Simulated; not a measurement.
According to PBE in a plane-wave PAW code, MgS in the rock salt structure (Fm-3m) relaxes to a = 5.230 Å. Mg has 6 nearest neighbours from 2.61 Å (octahedral); S has 6 nearest neighbours from 2.61 Å (octahedral). Against the elements it lies at -1.44 eV/atom, with no fitted shifts.

It is gapped at this level: 2.76 eV (indirect). The valence maximum lies at Γ and the conduction minimum at X (3 equivalent valleys).

Measured, for comparison: a (Å) 5.188 [static lattice; 0 K; as given in Tamar Goldzak, Xiao Wang, Hong-Zhou Ye et al., The Journal of Chemical Physics (2022), arXiv:2208.04865] against 5.230; ΔH_f (eV/atom) -1.79 [room temperature; 298 K; as given in Yubo Zhang, Daniil A. Kitchaev, Julia Yang et al., npj Computational Materials (2018), doi:10.1038/s41524-018-0065-z] against -1.44. The calculation is for a static lattice.

The cell was relaxed with PBE under the symmetry of its start. The references are the lowest solids computed at this level, not always the standard phases.

Potentials: the earlier of the program's two PAW sets.
